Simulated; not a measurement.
**BaTiO3: computed property card**

BaTiO₃:
```
BaTiO3
1.0
    4.01947     0.00000     0.00000
    0.00000     4.01947     0.00000
    0.00000     0.00000     4.01947
Ba Ti O
1 1 3
Direct
  0.50000   0.50000   0.50000
  0.00000   0.00000   0.00000
  0.50000   0.00000   0.00000
  0.00000   0.50000   0.00000
  0.00000   0.00000   0.50000
```

Space group Pm-3m (No. 221), cubic perovskite; conventional cell a = b = c = 4.0195 Å, α = β = γ = 90.00°.

Method: plane-wave PAW PBE. Geometry: relaxed at this level of theory. Other levels are named where they apply.

**Cell and energy**

```yaml
volume_per_atom: 12.99 Å³
density: 5.96 g/cm³
Formation energy from the elements (no fitted shifts): -3.07 eV/atom
```

**Electronic structure**

```yaml
band_gap: 1.79 eV (indirect)
valence_band_maximum: at R
conduction_band_minimum: at Γ
smallest_direct_gap_on_the_standard_path: 1.90 eV
Electron effective mass, band 1 of 3 at the edge: 7.9 along [100], 0.94 along [110], 0.73 along [111] (mₑ)
Electron effective mass, band 2 of 3 at the edge: 0.42 along [100], 0.69 along [110], 0.56 along [111] (mₑ)
Electron effective mass, band 3 of 3 at the edge: 0.42 along [100], 0.42 along [110], 0.56 along [111] (mₑ)
Electron effective mass with spin–orbit coupling, band 1 of 2 at the edge: 1.2 along [100], 0.80 along [110], 0.66 along [111] (mₑ)
Electron effective mass with spin–orbit coupling, band 2 of 2 at the edge: 0.42 along [100], 0.49 along [110], 0.56 along [111] (mₑ)
Gap with spin–orbit coupling: 1.77 eV
```

**Mechanics**

```yaml
Bulk modulus (Birch–Murnaghan fit): 163 GPa
Pressure derivative B′: 4.5
```

Measured values beside these (the calculation is for a static lattice, so differences also hold thermal and zero-point effects unless the basis says static lattice):

| quantity | measured | PBE | basis and source |
|---|---|---|---|
| gap (eV) | 3.20 | 1.79 (1.77 with spin–orbit coupling) | temperature not stated; as given in Yu-ichiro Matsushita, Kazuma Nakamura, Atsushi Oshiyama, Physical Review B (2011), arXiv:1104.2769 |
| a (Å) | 4.001 | 4.019 | high temperature; as given in Yubo Zhang, Jianwei Sun, John P. Perdew et al., Physical review. B. (2017), arXiv:1702.04817 |
| B₀ (GPa) | 162 | 163 | temperature not stated; as given in Yu-ichiro Matsushita, Kazuma Nakamura, Atsushi Oshiyama, Physical Review B (2011), arXiv:1104.2769 |

This is a known high-temperature phase of the composition, computed here at zero pressure and temperature. Symmetry was held in the PBE relaxation; its stability against distortions is not shown here. The run is not spin-polarised. The references are the lowest solids computed at this level, not always the standard phases (solids in place of the gases). Scalar-relativistic: spin–orbit coupling is off unless named, which matters more the heavier the elements.

Potentials: the earlier of the program's two PAW sets.
